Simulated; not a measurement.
# SiNF (singlet): wave-function methods side by side, cc-pVDZ, part 2 of 2

Gaussian basis; cc-pVDZ, core rule «outside noble gas», up to 7 orbitals frozen. The steps go on from the part before.

### Step 7. CCSDT(Q) on RHF

in.yaml reads:

```yaml
crystal:
  periodic: [false, false, false]
  atoms:
    - {symbol: F, position_ang: [0.000000, 0.363379, 1.250957]}
    - {symbol: N, position_ang: [0.000000, 0.458595, -1.488424]}
    - {symbol: Si, position_ang: [0.000000, -0.474516, -0.103907]}
basis:
  gaussian: {orbitals: cc-pVDZ}
magnetization: {spin_polarized: false}
correlation: {method: ccsdt_q, electrons: outside_noble_gas}
```

The run is started by

```sh
$ dft run in.yaml --threads 1 --pin off --events-out ev --progress --plain --max-ram 2393MiB
```

Standard output (excerpt; [...] marks lines left out):

```text
Functional definition: HF
  name "HF"
  cite "Fock, Z. Phys. 61, 126 (1930) doi:10.1007/BF01340294"
  parent pbe
[...]
830 factors; integrals over basis functions are off by at most 1.2e-7 eV
[...]
mean field -12046.64912485 eV, -442.7061898262 hartree, gradient 2.4e-6 eV, S^2 0.000000; 8 other end points of the search recorded, 0 dependent functions left out; unrestricted orbitals would lower it
determinant -12046.64912485 eV, -442.7061898262 hartree, with singles and doubles -12058.71415232 eV, -443.1495714076 hartree
determinant -12044.89485753 eV, -442.6417216911 hartree, with singles and doubles -12056.03447260 eV, -443.0510949943 hartree
[...]
unrestricted determinant -12047.86780384 eV, -442.7509754531 hartree, S^2 1.2249
7 core orbitals not correlated: weight in the atoms' cores, before any rotation towards them, 1.000 or more for the frozen orbitals, at most 0.000 for the correlated occupied ones
reference -12046.64912485 eV, -442.7061898262 hartree; 8, 8 occupied and 31, 31 virtual orbitals, 830 factors
second order -10.84090277 eV of doubles, -0.00000000 eV of singles
cycle   1  -11.08091524 eV  change   -2.4e-1 eV  update   1.7e-1
[...]
cycle  35  -12.72790729 eV  change    1.4e-7 eV  update   4.1e-7
perturbative correction -0.13779670 eV, -0.0050639352 hartree
Total energy: -12059.51482883 eV, -443.1789957269 hartree
```

It took 25 s on 1 thread of Arm Neoverse V1, shared host; peak memory 0.26 GiB.

From the report: correlation -12.8657 eV; T1 0.103; largest double amplitude 0.34.

### Step 8. CCSDT(Q) on UHF

in.yaml, as its differences from that of step 7:

```diff
@@ -8,3 +8,3 @@
   gaussian: {orbitals: cc-pVDZ}
-magnetization: {spin_polarized: false}
+magnetization: {spin_polarized: true, initial_magnetization: 0}
 correlation: {method: ccsdt_q, electrons: outside_noble_gas}
```

Same command.

Standard output (excerpt; [...] marks lines left out):

```text
Functional definition: HF
  name "HF"
  cite "Fock, Z. Phys. 61, 126 (1930) doi:10.1007/BF01340294"
  parent pbe
[...]
830 factors; integrals over basis functions are off by at most 1.2e-7 eV
[...]
mean field -12047.86780384 eV, -442.7509754532 hartree, gradient 3.5e-6 eV, S^2 1.224900; 24 other end points of the search recorded, 0 dependent functions left out
determinant -12047.86780384 eV, -442.7509754532 hartree, with singles and doubles -12058.63965289 eV, -443.1468336041 hartree
determinant -12047.86498988 eV, -442.7508720420 hartree, with singles and doubles -12058.82241935 eV, -443.1535501478 hartree
determinant -12047.58996024 eV, -442.7407648890 hartree, with singles and doubles -12058.86427649 eV, -443.1550883693 hartree
determinant -12047.51199282 eV, -442.7378996390 hartree, with singles and doubles -12058.27427027 eV, -443.1334060406 hartree
[...]
determinant -12047.86780384 eV, -442.7509754532 hartree, with singles and doubles -12058.77900856 eV, -443.1519548308 hartree
determinant -12047.86498988 eV, -442.7508720420 hartree, with singles and doubles -12058.87806962 eV, -443.1555952573 hartree
determinant -12047.58996024 eV, -442.7407648890 hartree, with singles and doubles -12058.90841646 eV, -443.1567104832 hartree
[...]
7 core orbitals not correlated: weight in the atoms' cores, before any rotation towards them, 1.000 or more for the frozen orbitals, at most 0.000 for the correlated occupied ones
reference -12047.58996024 eV, -442.7407648890 hartree; 8, 8 occupied and 31, 31 virtual orbitals, 830 factors
second order -10.57919141 eV of doubles, -0.00000000 eV of singles
cycle   1  -10.70085575 eV  change   -1.2e-1 eV  update   1.3e-1
[...]
cycle  90  -11.78802440 eV  change   -1.5e-7 eV  update   3.3e-7
perturbative correction -0.07458978 eV, -0.0027411238 hartree
Total energy: -12059.45257442 eV, -443.1767079194 hartree
```

Wall time 6.4 min (1 thread of Arm Neoverse V1, shared host); peak memory 0.73 GiB.

From the report: ⟨S²⟩ of the determinant 0.973 (pure singlet: 0.00); correlation -11.8626 eV; T1 0.073; largest double amplitude 0.11. The determinant is far from a pure spin state, so its energy mixes those of several spin states (harmless only where they are near-degenerate, as at dissociation).

### Step 9. CASSCF and MRCISD+Q, 14 electrons in 11 orbitals

in.yaml reads:

```yaml
crystal:
  periodic: [false, false, false]
  atoms:
    - {symbol: F, position_ang: [0.000000, 0.363379, 1.250957]}
    - {symbol: N, position_ang: [0.000000, 0.458595, -1.488424]}
    - {symbol: Si, position_ang: [0.000000, -0.474516, -0.103907]}
basis:
  gaussian: {orbitals: cc-pVDZ}
correlation: {method: fic_mrcisd_q, electrons: outside_noble_gas, active_space: {window: {electrons: 14, orbitals: 11}, shells: [{species: F, l: p, shell: 2}, {species: "N", l: s, shell: 2}, {species: "N", l: p, shell: 2}, {species: Si, l: s, shell: 3}, {species: Si, l: p, shell: 3}]}}
```

Launched as before.

Standard output (excerpt; [...] marks lines left out):

```text
Functional definition: HF
  name "HF"
  cite "Fock, Z. Phys. 61, 126 (1930) doi:10.1007/BF01340294"
  parent pbe
[...]
830 factors; integrals over basis functions are off by at most 1.2e-7 eV
[...]
mean field -12046.64912485 eV, -442.7061898262 hartree, gradient 2.4e-6 eV, S^2 0.000000; 8 other end points of the search recorded, 0 dependent functions left out; unrestricted orbitals would lower it
reference -12046.64912485 eV, -442.7061898262 hartree; 15, 15 occupied and 31, 31 virtual orbitals, 830 factors
state -12050.61413112 eV, -442.8519011191 hartree
contracted CI cycle   1: correlation 0.00000000 eV, 0.0000000000 hartree, residual 3.29e1 eV
contracted CI cycle   2: correlation -7.77362901 eV, -0.2856755971 hartree, residual 5.63e0 eV
contracted CI cycle   3: correlation -8.05755973 eV, -0.2961098585 hartree, residual 1.22e0 eV
contracted CI cycle   4: correlation -8.07216980 eV, -0.2966467687 hartree, residual 3.17e-1 eV
contracted CI cycle   5: correlation -8.07317529 eV, -0.2966837198 hartree, residual 8.93e-2 eV
contracted CI cycle   6: correlation -8.07325335 eV, -0.2966865883 hartree, residual 2.85e-2 eV
contracted CI cycle   7: correlation -8.07326133 eV, -0.2966868816 hartree, residual 9.02e-3 eV
contracted CI cycle   8: correlation -8.07326216 eV, -0.2966869122 hartree, residual 2.78e-3 eV
contracted CI cycle   9: correlation -8.07326224 eV, -0.2966869149 hartree, residual 7.96e-4 eV
state -12050.61413112 eV, -442.8519011191 hartree; corrected -12059.33088089 eV, -443.1722357645 hartree
Total energy: -12059.33088089 eV, -443.1722357645 hartree
Checks for a lower state left out: starts, orbital_swaps
```

Wall time 17 s (1 thread of Arm Neoverse V1, shared host); peak memory 0.94 GiB.

From the report: 54,692 determinants; active occupations 2.00, 1.99, 1.99, 1.98, 1.97, 1.89, 1.77, 0.24, 0.11, 0.03, 0.02.

### Step 10. CASSCF and NEVPT2, 14 electrons in 11 orbitals

in.yaml reads:

```yaml
crystal:
  periodic: [false, false, false]
  atoms:
    - {symbol: F, position_ang: [0.000000, 0.363379, 1.250957]}
    - {symbol: N, position_ang: [0.000000, 0.458595, -1.488424]}
    - {symbol: Si, position_ang: [0.000000, -0.474516, -0.103907]}
basis:
  gaussian: {orbitals: cc-pVDZ}
correlation: {method: sc_nevpt2, electrons: outside_noble_gas, active_space: {window: {electrons: 14, orbitals: 11}, shells: [{species: F, l: p, shell: 2}, {species: "N", l: s, shell: 2}, {species: "N", l: p, shell: 2}, {species: Si, l: s, shell: 3}, {species: Si, l: p, shell: 3}]}}
```

The command is unchanged.

Standard output (excerpt; [...] marks lines left out):

```text
Functional definition: HF
  name "HF"
  cite "Fock, Z. Phys. 61, 126 (1930) doi:10.1007/BF01340294"
  parent pbe
[...]
830 factors; integrals over basis functions are off by at most 1.2e-7 eV
[...]
mean field -12046.64912485 eV, -442.7061898262 hartree, gradient 2.4e-6 eV, S^2 0.000000; 8 other end points of the search recorded, 0 dependent functions left out; unrestricted orbitals would lower it
reference -12046.64912485 eV, -442.7061898262 hartree; 15, 15 occupied and 31, 31 virtual orbitals, 830 factors
state -12050.61413112 eV, -442.8519011191 hartree
state -12050.61413112 eV, -442.8519011191 hartree; corrected -12058.20480826 eV, -443.1308533588 hartree
Total energy: -12058.20480826 eV, -443.1308533588 hartree
Checks for a lower state left out: starts, orbital_swaps
```

It took 10 s on 1 thread of Arm Neoverse V1, shared host.

From the report: 54,692 determinants; active occupations 2.00, 1.99, 1.99, 1.98, 1.97, 1.89, 1.77, 0.24, 0.11, 0.03, 0.02.

### Step 11. How many determinants matter

Natural occupations of the CASSCF valence state about the gap (report; correlated orbitals 3 to 11): 1.992, 1.982, 1.967, 1.890, 1.774, 0.238, 0.114, 0.034, 0.017. The count of effectively unpaired electrons, Σ n²(2 − n)², is 0.44; a single determinant of this spin has 0.

### Step 12. Misses and costs

No level here is safe as a reference; RCCSDT(Q) serves as a yardstick only. Rows without a time come out of other runs: HF, MP2 and CCSD of CCSD(T), CCSDT of CCSDT(Q), CASSCF and MRCISD of the multireference runs.

Differences are taken before rounding.

```
          method  energy from the lowest RHF (meV)  from RCCSDT(Q) (meV)     time
             RHF                               0.0              +12865.9         
            RMP2                          -10840.9               +2025.0         
            UMP2                          -11520.0               +1345.9         
            CISD                          -10423.2               +2442.7      2 s
           RCCSD                          -12113.1                +752.7         
           UCCSD                          -12259.3                +606.6         
        RCCSD(T)                          -12754.4                +111.4    3.8 s
        UCCSD(T)                          -12653.9                +212.0     21 s
         BCCD(T)                          -12658.8                +207.1      4 s
          RCCSDT                          -12728.1                +137.8         
          UCCSDT                          -12729.0                +136.8         
       RCCSDT(Q)                          -12865.9                     0     25 s
       UCCSDT(Q)                          -12803.6                 +62.3  6.4 min
  CASSCF valence                           -3965.2               +8900.7         
  NEVPT2 valence                          -11555.9               +1310.0     10 s
  MRCISD valence                          -12038.4                +827.4         
MRCISD+Q valence                          -12681.9                +183.9     17 s
```

Among the levels timed on like hardware and quicker than the yardstick, those that no quicker one beats, quickest first: CISD (2 s, +2442.7 meV); RCCSD(T) (3.8 s, +111.4 meV).

Left out of the table: UHF (another determinant or state than the rows shown).


### Step 13. What came out

The summary covers parts 1 to 2.

| quantity | value |
| --- | --- |
| RCCSDT(Q) below the RHF energy | -12.8659 eV |
| RMP2 from RCCSDT(Q) | +2025.0 meV |
| UMP2 from RCCSDT(Q) | +1345.9 meV |
| RCCSD from RCCSDT(Q) | +752.7 meV |
| RCCSD(T) from RCCSDT(Q) | +111.4 meV |
| UCCSD(T) from RCCSDT(Q) | +212.0 meV |
| UCCSDT(Q) from RCCSDT(Q) | +62.3 meV |
| NEVPT2 valence from RCCSDT(Q) | +1310.0 meV |
| MRCISD+Q valence from RCCSDT(Q) | +183.9 meV |
| T1 diagnostic | 0.098 |
| effectively unpaired electrons | 0.44 |

What this shows: RCCSD(T) lands +111.4 meV from the yardstick (0.9 % of the correlation energy). CCSD(T) misses by +111.4 meV on the restricted determinant and by +212.0 meV on the unrestricted one; the two need not hold the same state or core. The occupations show some static correlation. Coupled cluster took another determinant than the lowest Hartree-Fock one. Warnings: restricted reference is unstable; spin contamination; coupled cluster took another determinant than the lowest; large T1 diagnostic.
